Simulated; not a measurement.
# Si2H3 (doublet): one geometry, many settings at twist about Si1–Si2 = 32.7°

What do other methods and options give for Si2H3 (doublet) at this geometry, and how long do they take?

Method: the settings change from run to run; program: unnamed code, Gaussian basis.

16 further runs of the same task are left out: 10 that didn't finish, 6 set aside as unsound or not needed.

### 1 The geometry

The geometry derives from a PBE0/def2-TZVP stationary point (not a proven minimum). One half is turned about the bond named; the halves are rigid.

5 atoms, charge 0, spin multiplicity 2.

Atoms are counted from 1 here; the program's logs count them from 0.

Bond lengths: Si1–Si2 2.282 Å, Si1–H3 1.492 Å, Si1–H4 1.491 Å, Si2–H5 1.528 Å. Angles: Si2–Si1–H3 129.4°, Si2–Si1–H4 123.7°, H3–Si1–H4 106.9°, Si1–Si2–H5 86.8°.

Coordinates:

```xyz
5

Si   -0.01403    0.02763    1.08956
Si   -0.01403   -0.07278   -1.18987
H    -0.01403    1.22074    1.98557
H    -0.01403   -1.17593    1.96955
H     0.80999    1.21332   -1.16005
```

### 2 NEVPT2(3,2)/def2-SVP

The input, in.yaml:

```yaml
crystal:
  periodic: [false, false, false]
  atoms:
    - {symbol: Si, position_ang: [-0.014031, 0.027631, 1.089561]}
    - {symbol: Si, position_ang: [-0.014031, -0.072784, -1.189871]}
    - {symbol: H, position_ang: [-0.014031, 1.220745, 1.985569]}
    - {symbol: H, position_ang: [-0.014031, -1.175925, 1.969551]}
    - {symbol: H, position_ang: [0.809991, 1.213321, -1.160047]}
basis:
  gaussian: {orbitals: def2-SVP}
magnetization: {spin_polarized: false, initial_magnetization: 1}
correlation: {method: sc_nevpt2, electrons: outside_noble_gas, active_space: {window: {electrons: 3, orbitals: 2}, states: [{multiplicity: 2, weights: [0.5, 1]}], root: 0}}
accuracy: high
```

On the command line:

```
$ dft run in.yaml --threads 1 --pin off --events-out ev --progress --plain --max-ram 2393MiB
```

Output:

```text
Functional definition: HF
  name "HF"
  cite "Fock, Z. Phys. 61, 126 (1930) doi:10.1007/BF01340294"
  parent pbe
  exchange = exact_x
  correlation = 0
979 factors; integrals over basis functions are off by at most 3.6e-9 eV
mean field evaluation 1: about -15763.4536 eV, gradient 9.8e0 eV
mean field evaluation 2: about -15763.4581 eV, gradient 9.8e0 eV
mean field evaluation 4: about -15764.1342 eV, gradient 9.6e-1 eV
mean field evaluation 8: about -15764.1601 eV, gradient 1.9e-1 eV
mean field evaluation 16: about -15764.1618 eV, gradient 1.7e-8 eV
mean field -15764.16182007 eV, -579.3222615549 hartree, gradient 1.7e-8 eV, S^2 0.750000; 1 other end points of the search recorded, 0 dependent functions left out
reference -15764.16182007 eV, -579.3222615549 hartree; 16, 15 occupied and 35, 36 virtual orbitals, 979 factors
state -15763.88622569 eV, -579.3121336482 hartree
state -15762.51092175 eV, -579.2615921608 hartree
state -15763.88622569 eV, -579.3121336482 hartree; corrected -15768.82169550 eV, -579.4935088183 hartree
state -15762.51092175 eV, -579.2615921608 hartree; corrected -15767.64149526 eV, -579.4501372596 hartree
Total energy: -15768.82169550 eV, -579.4935088183 hartree
```

Run time: 1.2 s. Hardware: 1 thread of Intel Xeon Platinum 8488C, shared host.

From the report: 2 determinants; active occupations (of the averaged states) 1.67, 1.33.

### 3 CASSCF(11,7)/cc-pVDZ

in.yaml: that of step 2 with these lines changed.

```diff
@@ -9,5 +9,6 @@
 basis:
-  gaussian: {orbitals: def2-SVP}
+  gaussian: {orbitals: cc-pVDZ}
 magnetization: {spin_polarized: false, initial_magnetization: 1}
-correlation: {method: sc_nevpt2, electrons: outside_noble_gas, active_space: {window: {electrons: 3, orbitals: 2}, states: [{multiplicity: 2, weights: [0.5, 1]}], root: 0}}
-accuracy: high
+correlation: {active_space: {window: {electrons: 11, orbitals: 7}}}
+scf: {lower_state_search: full}
+output: {forces: true}
```

Same command.

Output, cut to the lines that bear on the results:

```text
Functional definition: HF
  name "HF"
  cite "Fock, Z. Phys. 61, 126 (1930) doi:10.1007/BF01340294"
  parent pbe
[...]
497 factors; integrals over basis functions are off by at most 1.3e-3 eV
[...]
mean field -15769.24290049 eV, -579.5089878163 hartree, gradient 2.2e-6 eV, S^2 0.750000; 7 other end points of the search recorded, 0 dependent functions left out
reference -15769.24290049 eV, -579.5089878163 hartree; 16, 15 occupied and 35, 36 virtual orbitals, 497 factors
state -15769.73017659 eV, -579.5268948828 hartree
[...]
Total energy: -15769.73017659 eV, -579.5268948828 hartree
Atom 0 at    -0.014031     0.027631     1.089561 Å, force     0.276080    -0.253384     0.556617 eV/Å
Atom 1 at    -0.014031    -0.072784    -1.189871 Å, force     0.237825     0.141332    -0.049610 eV/Å
Atom 2 at    -0.014031     1.220745     1.985569 Å, force     0.029391     0.017300    -0.201396 eV/Å
Atom 3 at    -0.014031    -1.175925     1.969551 Å, force    -0.295631     0.005750    -0.040117 eV/Å
Atom 4 at     0.809991     1.213321    -1.160047 Å, force    -0.247665     0.089003    -0.265494 eV/Å
Dipole moment:    -0.020839     0.040019     0.138523 e Å
```

Wall time 2.7 s (1 thread of Intel Xeon Platinum 8488C, shared host).

From the report: 147 determinants; active occupations 2.00, 2.00, 2.00, 2.00, 1.93, 1.00, 0.07.

### 4 CASSCF(1,4)/cc-pVDZ

in.yaml: that of step 3 with these lines changed.

```diff
@@ -11,4 +11,4 @@
 magnetization: {spin_polarized: false, initial_magnetization: 1}
-correlation: {active_space: {window: {electrons: 11, orbitals: 7}}}
-scf: {lower_state_search: full}
+correlation: {active_space: {window: {electrons: 1, orbitals: 4}, states: [{multiplicity: 2, weights: [1, 1]}]}}
+accuracy: high
 output: {forces: true}
```

Same command.

Output, cut to the lines that bear on the results:

```text
Functional definition: HF
  name "HF"
  cite "Fock, Z. Phys. 61, 126 (1930) doi:10.1007/BF01340294"
  parent pbe
[...]
1126 factors; integrals over basis functions are off by at most 3.2e-9 eV
[...]
mean field -15769.24294861 eV, -579.5089895846 hartree, gradient 2.0e-8 eV, S^2 0.750000; 2 other end points of the search recorded, 0 dependent functions left out
reference -15769.24294861 eV, -579.5089895846 hartree; 16, 15 occupied and 35, 36 virtual orbitals, 1126 factors
state -15769.19736889 eV, -579.5073145607 hartree
state -15766.50148733 eV, -579.4082427407 hartree
[...]
Total energy: -15767.84942811 eV, -579.4577786507 hartree
Atom 0 at    -0.014031     0.027631     1.089561 Å, force     0.255490    -0.133391     1.559282 eV/Å
Atom 1 at    -0.014031    -0.072784    -1.189871 Å, force    -0.344243     0.313997    -1.280327 eV/Å
Atom 2 at    -0.014031     1.220745     1.985569 Å, force    -0.367945    -0.008960    -0.083467 eV/Å
Atom 3 at    -0.014031    -1.175925     1.969551 Å, force     0.132095     0.045021    -0.002545 eV/Å
Atom 4 at     0.809991     1.213321    -1.160047 Å, force     0.324603    -0.216668    -0.192942 eV/Å
Dipole moment:     0.037562     0.033731     0.372299 e Å
```

It took 2.5 s on 1 thread of Intel Xeon Platinum 8488C, shared host.

From the report: 4 determinants; active occupations (of the averaged states) 0.50, 0.50, 0.00, 0.00.

### 5 BCCD(T) on ROHF/cc-pVDZ

in.yaml: that of step 4 with these lines changed.

```diff
@@ -11,4 +11,4 @@
 magnetization: {spin_polarized: false, initial_magnetization: 1}
-correlation: {active_space: {window: {electrons: 1, orbitals: 4}, states: [{multiplicity: 2, weights: [1, 1]}]}}
+hamiltonian: {pseudopotentials: {relativity: scalar}}
+correlation: {method: bccd_t, electrons: valence}
 accuracy: high
-output: {forces: true}
```

The command is unchanged.

Output, cut to the lines that bear on the results:

```text
Functional definition: HF
  name "HF"
  cite "Fock, Z. Phys. 61, 126 (1930) doi:10.1007/BF01340294"
  parent pbe
[...]
1127 factors; integrals over basis functions are off by at most 3.5e-9 eV
[...]
mean field -15798.77178073 eV, -580.5941541498 hartree, gradient 2.0e-8 eV, S^2 0.750000; 3 other end points of the search recorded, 0 dependent functions left out
[...]
10 core orbitals not correlated: weight in the atoms' cores, before any rotation towards them, 1.000 or more for the frozen orbitals, at most 0.000 for the correlated occupied ones
reference -15798.77178073 eV, -580.5941541498 hartree; 6, 5 occupied and 35, 36 virtual orbitals, 1127 factors
second order -4.76083780 eV of doubles, -0.04185305 eV of singles
cycle   1  -5.63994164 eV  change   -8.4e-1 eV  update   8.1e-2
[...]
cycle  34  -5.95853063 eV  change   2.3e-10 eV  update  9.4e-10
perturbative correction -0.20955967 eV, -0.0077011758 hartree
Total energy: -15804.93987103 eV, -580.8208272873 hartree
Relativity: scalar
```

Wall time 5.5 s (1 thread of Intel Xeon Platinum 8488C, shared host); peak memory 0.26 GiB.

From the report: correlation -6.1681 eV; largest double amplitude 0.06.

### 6 BCCD on ROHF/cc-pVDZ

in.yaml: that of step 5 with these lines changed.

```diff
@@ -11,4 +11,3 @@
 magnetization: {spin_polarized: false, initial_magnetization: 1}
-hamiltonian: {pseudopotentials: {relativity: scalar}}
-correlation: {method: bccd_t, electrons: valence}
-accuracy: high
+correlation: {method: bccd, electrons: outside_noble_gas}
+output: {forces: true}
```

Same command.

Output, cut to the lines that bear on the results:

```text
Functional definition: HF
  name "HF"
  cite "Fock, Z. Phys. 61, 126 (1930) doi:10.1007/BF01340294"
  parent pbe
[...]
497 factors; integrals over basis functions are off by at most 1.3e-3 eV
[...]
mean field -15769.24290049 eV, -579.5089878163 hartree, gradient 2.2e-6 eV, S^2 0.750000; 2 other end points of the search recorded, 0 dependent functions left out
10 core orbitals not correlated: weight in the atoms' cores, before any rotation towards them, 1.000 or more for the frozen orbitals, at most 0.000 for the correlated occupied ones
reference -15769.24290049 eV, -579.5089878163 hartree; 6, 5 occupied and 35, 36 virtual orbitals, 497 factors
second order -4.75634828 eV of doubles, -0.04191519 eV of singles
cycle   1  -5.63582614 eV  change   -8.4e-1 eV  update   8.1e-2
[...]
cycle  19  -5.95488028 eV  change    3.4e-7 eV  update   5.2e-7
[...]
Total energy: -15775.19778077 eV, -579.7278256302 hartree
Atom 0 at    -0.014031     0.027631     1.089561 Å, force     0.216211    -0.109953     0.287836 eV/Å
Atom 1 at    -0.014031    -0.072784    -1.189871 Å, force     0.095857    -0.115117    -0.233845 eV/Å
Atom 2 at    -0.014031     1.220745     1.985569 Å, force     0.048434     0.101372    -0.012364 eV/Å
Atom 3 at    -0.014031    -1.175925     1.969551 Å, force    -0.229753    -0.082188     0.059278 eV/Å
Atom 4 at     0.809991     1.213321    -1.160047 Å, force    -0.130749     0.205886    -0.100905 eV/Å
Dipole moment:    -0.005609     0.035245     0.182672 e Å
```

Wall time 4.7 s (1 thread of Intel Xeon Platinum 8488C, shared host).

From the report: correlation -5.9549 eV; largest double amplitude 0.06.

### 7 CCSDT(Q) on ROHF/6-31G

in.yaml: that of step 6 with these lines changed.

```diff
@@ -9,5 +9,7 @@
 basis:
-  gaussian: {orbitals: cc-pVDZ}
+  gaussian: {orbitals: 6-31G}
 magnetization: {spin_polarized: false, initial_magnetization: 1}
-correlation: {method: bccd, electrons: outside_noble_gas}
+correlation: {method: ccsdt_q, electrons: outside_noble_gas}
+accuracy: high
+scf: {lower_state_search: off}
 output: {forces: true}
```

Same command.

Output, cut to the lines that bear on the results:

```text
Functional definition: HF
  name "HF"
  cite "Fock, Z. Phys. 61, 126 (1930) doi:10.1007/BF01340294"
  parent pbe
[...]
717 factors; integrals over basis functions are off by at most 3.1e-9 eV
[...]
mean field -15766.59861651 eV, -579.4118121725 hartree, gradient 8.1e-9 eV, S^2 0.750000; 0 other end points of the search recorded, 0 dependent functions left out
10 core orbitals not correlated: weight in the atoms' cores, before any rotation towards them, 1.000 or more for the frozen orbitals, at most 0.000 for the correlated occupied ones
reference -15766.59861651 eV, -579.4118121725 hartree; 6, 5 occupied and 16, 17 virtual orbitals, 717 factors
second order -2.46511598 eV of doubles, -0.02619186 eV of singles
cycle   1  -3.05520364 eV  change   -5.6e-1 eV  update   8.2e-2
[...]
cycle  41  -3.52156198 eV  change  -5.4e-10 eV  update  3.3e-10
perturbative correction -0.00667510 eV, -0.0002453053 hartree
[...]
Total energy: -15770.12685359 eV, -579.5414724937 hartree
Atom 0 at    -0.014031     0.027631     1.089561 Å, force     0.387603    -0.278534     0.536061 eV/Å
Atom 1 at    -0.014031    -0.072784    -1.189871 Å, force    -0.272312    -0.364278    -0.691602 eV/Å
Atom 2 at    -0.014031     1.220745     1.985569 Å, force    -0.117654     0.525898     0.192831 eV/Å
Atom 3 at    -0.014031    -1.175925     1.969551 Å, force    -0.250862    -0.476689     0.296580 eV/Å
Atom 4 at     0.809991     1.213321    -1.160047 Å, force     0.253225     0.593603    -0.333869 eV/Å
Dipole moment:     0.021993     0.045801     0.143194 e Å
Checks for a lower state left out: starts, cluster_reference, orbital_swaps, neighbouring_geometries, increment
```

Run time: 38 s. Hardware: 1 thread of Intel Xeon Platinum 8488C, shared host; peak memory 0.64 GiB.

From the report: correlation -3.5282 eV; T1 0.065; largest double amplitude 0.10.

### 8 All runs side by side

Where basis and cores are those of an earlier UCCSDT(Q)/cc-pVDZ run (-15775.4642 eV), and the state is the same kind, the miss against it is given.

| level | correlated | functions | energy (eV) | from UCCSDT(Q) (meV) | time |
| --- | --- | --- | --- | --- | --- |
| NEVPT2(3,2)/def2-SVP (lowest root of an average) | outside noble gas | 51 | -15768.8217 |  | 1.2 s |
| CASSCF(11,7)/cc-pVDZ |  | 51 | -15769.7302 | 5734.0 | 2.7 s |
| CASSCF(1,4)/cc-pVDZ (mean of several states) |  | 51 | -15767.8494 |  | 2.5 s |
| BCCD(T) on ROHF/cc-pVDZ (relativity set) | valence | 51 | -15804.9399 |  | 5.5 s |
| BCCD on ROHF/cc-pVDZ | outside noble gas | 51 | -15775.1978 | 266.4 | 4.7 s |
| CCSDT(Q) on ROHF/6-31G | outside noble gas | 32 | -15770.1269 |  | 38 s |

### 9 What came out

```
quantity                                                    value
    runs                                                        6
quickest  NEVPT2(3,2)/def2-SVP (lowest root of an average), 1.2 s
 slowest                             CCSDT(Q) on ROHF/6-31G, 38 s
```

**Reading.** Total energies in different bases, with other cores or another treatment of relativity can't be set against each other. CCSDT(Q) on ROHF/6-31G took 31 times as long as NEVPT2(3,2)/def2-SVP (lowest root of an average); the jobs differ in more than the method. Hartree-Fock, CASSCF and CASCI lack dynamic correlation by design.
